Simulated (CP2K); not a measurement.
# C2H8Si (dimethylsilane): a first try and a second

Wanted: energy and gradient of C2H8Si (dimethylsilane), PM3.

The results are computed with CP2K 2026.2.

2 further runs of the same task are left out: 2 set aside as unsound or not needed.

**What was measured.**

NIST CCCBDB quotes, for the gas: dipole moment 0.75 D.

How close the calculation comes is told below.

## Step 1: The molecule

C2H8Si has 11 atoms, charge 0, and is taken as a singlet. SMILES: `C[SiH2]C`. The coordinates come from a PBE0-D4/def2-TZVP relaxation.

Bond lengths: C1–Si2 1.872 Å, Si2–C3 1.872 Å, C1–H4 1.092 Å, C1–H5 1.093 Å, C1–H6 1.093 Å, Si2–H7 1.491 Å, Si2–H8 1.491 Å, C3–H9 1.093 Å, C3–H10 1.092 Å, C3–H11 1.093 Å. Some angles: C1–Si2–C3 111.5°, C1–Si2–H7 109.5°, C1–Si2–H8 109.5°, C3–Si2–H7 109.5°, C3–Si2–H8 109.5°, Si2–C1–H4 111.0°, Si2–C1–H5 110.9°, Si2–C1–H6 110.9°, Si2–C3–H9 110.9°, Si2–C3–H10 111.0°.

## Step 2: The input as first written

gas.inp reads:

```
&global
  project gas
  run_type ENERGY_FORCE
  print_level MEDIUM
&end

&force_eval
  method Quickstep
  &dft
    # Quickstep
    &qs
      method PM3
      eps_default 1.0E-10
      &se
        &coulomb
          cutoff [angstrom] 50
          rc_range [angstrom] 0
        &end
        &exchange
          cutoff [angstrom] 50
          rc_range [angstrom] 0
        &end
      &end
    &end
    # isolated system
    &poisson
      periodic NONE
      poisson_solver ANALYTIC
    &end
    &scf
      scf_guess ATOMIC
      eps_scf 1.0E-06
      max_scf 4
      added_mos 4
      ignore_convergence_failure T
      &diagonalization
        algorithm STANDARD
      &end
      &mixing
        method DIRECT_P_MIXING
        alpha 0.4
      &end
    &end
    &print
      &moments
        periodic F
        reference COM
        max_moment 1
      &end
      &mo ON
        energies T
        occupation_numbers T
        ndigits 6
        &each
          qs_scf 0
        &end
        add_last NUMERIC
      &end
      &hirshfeld OFF
      &end
    &end
  &end
  # atoms, cell and kinds
  &subsys
    # vacuum box
    &cell
      abc 16.1 15.2 15
      periodic NONE
    &end
    &coord
      C      6.978600     8.526850     6.717550
      Si     7.719600     6.906450     7.291150
      C      9.375400     7.167350     8.124450
      H      6.013000     8.366550     6.232650
      H      7.637100     9.024250     6.000950
      H      6.823900     9.204550     7.560850
      H      7.888900     5.995450     6.122650
      H      6.783700     6.240350     8.242050
      H     10.087000     7.634850     7.439150
      H      9.801400     6.217650     8.456150
      H      9.273600     7.814850     8.999050
    &end
  &end
  # extra output
  &print
    &forces ON
    &end
  &end
&end
```

On the command line:

```
OMP_NUM_THREADS=1 cp2k.psmp -i gas.inp > gas.out 2>&1
```

The program printed:

```text
CP2K| version string:                                       CP2K version 2026.2
 CP2K| Input file name                                                   gas.inp

 GLOBAL| Basis set file name                                           BASIS_SET
 GLOBAL| Potential file name                                           POTENTIAL
 GLOBAL| Coordinate file name                                      __STD_INPUT__
 GLOBAL| Method name                                                        CP2K
 GLOBAL| Project name                                                        gas
 GLOBAL| Run type                                                   ENERGY_FORCE
 GLOBAL| FFT library                                                       FFTW3
 GLOBAL| Diagonalization library                                       ScaLAPACK
 GLOBAL| Global print level                                               MEDIUM
 GLOBAL| Total number of message passing processes                             1
 GLOBAL| Number of threads for this process                                    1
 GLOBAL| CPU model name                                                  UNKNOWN

[... 138 lines left out ...]
  Step     Update method      Time    Convergence         Total energy    Change
[... 13 lines left out ...]
  Total energy [eV]:                                         -393.37811334813262
[... 2 lines left out ...]
  Heat of formation [kcal/mol]:                               900.57375173182709
[... 1 line left out ...]
 *** WARNING in qs_scf.F:700 :: SCF run NOT converged ***
[... 23 lines left out ...]
 SE_DIPOLE| Dipole type                                             non-periodic
 SE_DIPOLE| Moment [a.u.]          -0.09823905      -0.20224776      -0.02784377
 SE_DIPOLE| Moment [Debye]         -0.24969874      -0.51406249      -0.07077179
 SE_DIPOLE| Derivative [a.u.]       0.00000000       0.00000000       0.00000000
[... 43 lines left out ...]
 -------------------------------------------------------------------------------
```

Wall time 0.43 s (1 thread of Arm Neoverse N1, shared host); peak memory 0.13 GiB.

## Step 3: What went wrong

No converged result was reached.

Cause: few scf steps. Among its listed settings the sound run differs in this, and the input shows the rest: iteration cap 150 in place of 4.

## Step 4: The mended input

mol.inp reads:

```
&GLOBAL
  PROJECT mol
  RUN_TYPE ENERGY_FORCE
  PRINT_LEVEL MEDIUM
&END GLOBAL
&FORCE_EVAL
  METHOD QS
  &DFT
    &QS
      METHOD PM3
      EPS_DEFAULT 1.0E-10
      &SE
        &COULOMB
          CUTOFF [angstrom] 50
          RC_RANGE [angstrom] 0
        &END COULOMB
        &EXCHANGE
          CUTOFF [angstrom] 50
          RC_RANGE [angstrom] 0
        &END EXCHANGE
      &END SE
    &END QS
    &POISSON
      PERIODIC NONE
      POISSON_SOLVER ANALYTIC
    &END POISSON
    &SCF
      SCF_GUESS ATOMIC
      EPS_SCF 1.0E-06
      MAX_SCF 150
      ADDED_MOS 4
      &DIAGONALIZATION
        ALGORITHM STANDARD
      &END DIAGONALIZATION
      &MIXING
        METHOD DIRECT_P_MIXING
        ALPHA 0.4
      &END MIXING
    &END SCF
    &PRINT
      &MOMENTS
        PERIODIC F
        REFERENCE COM
        MAX_MOMENT 1
      &END MOMENTS
      &MO ON
        ENERGIES T
        OCCUPATION_NUMBERS T
        NDIGITS 6
        &EACH
          QS_SCF 0
        &END EACH
        ADD_LAST NUMERIC
      &END MO
      &HIRSHFELD OFF
      &END HIRSHFELD
    &END PRINT
  &END DFT
  &SUBSYS
    &CELL
      ABC 16.1 15.2 15
      PERIODIC NONE
    &END CELL
    &COORD
      C      6.978600     8.526850     6.717550
      Si     7.719600     6.906450     7.291150
      C      9.375400     7.167350     8.124450
      H      6.013000     8.366550     6.232650
      H      7.637100     9.024250     6.000950
      H      6.823900     9.204550     7.560850
      H      7.888900     5.995450     6.122650
      H      6.783700     6.240350     8.242050
      H     10.087000     7.634850     7.439150
      H      9.801400     6.217650     8.456150
      H      9.273600     7.814850     8.999050
    &END COORD
  &END SUBSYS
  &PRINT
    &FORCES ON
    &END FORCES
  &END PRINT
&END FORCE_EVAL
```

On the command line:

```
OMP_NUM_THREADS=1 cp2k.psmp mol.inp > mol.out
```

The program printed:

```text
CP2K| version string:                                       CP2K version 2026.2
[...]
 GLOBAL| Method name                                                        CP2K
[...]
 GLOBAL| Run type                                                   ENERGY_FORCE
[...]
                             - Atoms:                                         11
[...]
                             - Spherical basis functions:                     20
[...]
 Number of electrons:                                                         20
[...]
     1 P_Mix/Diag. 0.40E+00    0.0     0.76100675       -10.5731574808 -1.06E+01
[...]
    15 DIIS/Diag.  0.15E-06    0.0     0.00000033       -15.9245674802 -1.13E-11
  *** SCF run converged in    15 steps ***
  Core-core repulsion energy [eV]:                            945.05789775638004
  Core Hamiltonian energy [eV]:                              -616.87367291454302
  Two-electron integral energy [eV]:                        -1523.02748659213421
  Electronic energy [eV]:                                   -1378.38741621060990
  Total energy [eV]:                                         -433.32951845422997
  Atomic reference energy [eV]:                               432.43068429936551
  Heat of formation [kcal/mol]:                               -20.72760966344075
[...]
 SE_DIPOLE| Moment [Debye]         -0.19865125      -0.40895052      -0.05630012
 SE_DIPOLE| Derivative [a.u.]       0.00000000       0.00000000       0.00000000
 ENERGY| Total FORCE_EVAL ( QS ) energy [hartree]            -15.924567480232383
 FORCES| Atomic forces [hartree/bohr]
 FORCES|   Atom     x               y               z               |f|
 FORCES|      1  9.98033925E-04 -2.24594798E-03  7.28679526E-04   2.56346014E-03
 FORCES|      2  2.49314310E-04  4.38284728E-04  6.78231212E-05   5.08774118E-04
 FORCES|      3 -2.23242613E-03 -4.26978642E-04 -1.12203183E-03   2.53475691E-03
 FORCES|      4 -9.85545757E-04  9.47808888E-04 -6.20478040E-04   1.50154425E-03
 FORCES|      5 -3.04126187E-04  1.22054956E-03 -4.80599093E-04   1.34655466E-03
 FORCES|      6 -4.61266101E-04  1.28437045E-03 -1.60676247E-04   1.37411453E-03
 FORCES|      7  2.45987055E-04 -9.70390462E-04 -1.36433437E-03   1.69221026E-03
 FORCES|      8 -1.06415627E-03 -6.89211893E-04  1.14204491E-03   1.70637281E-03
 FORCES|      9  1.22054296E-03  3.41447528E-04  4.27944337E-04   1.33770246E-03
 FORCES|     10  1.25008168E-03 -2.73807381E-04  6.85254777E-04   1.45163659E-03
 FORCES|     11  1.08356051E-03  3.73875200E-04  6.96372913E-04   1.34120143E-03
 FORCES| Sum    -2.67147415E-16 -2.08166817E-17  1.38777878E-16
 FORCES| Total atomic force                                       3.01762117E-16
[...]
```

Wall time 0.44 s (1 thread of Arm Neoverse N1, shared host); peak memory 0.14 GiB.

## Step 5: What came out

Level: PM3.

```
                quantity           value
            total energy    -15.92457 Eh
           dipole moment          0.46 D
             HOMO energy       -10.66 eV
             LUMO energy         0.82 eV
           HOMO–LUMO gap        11.48 eV
       heat of formation  -20.7 kcal/mol
largest force on an atom      0.132 eV/Å
```

The measured dipole moment is 0.75 D (NIST CCCBDB); the computed value is 0.29 D (39 %) too low.
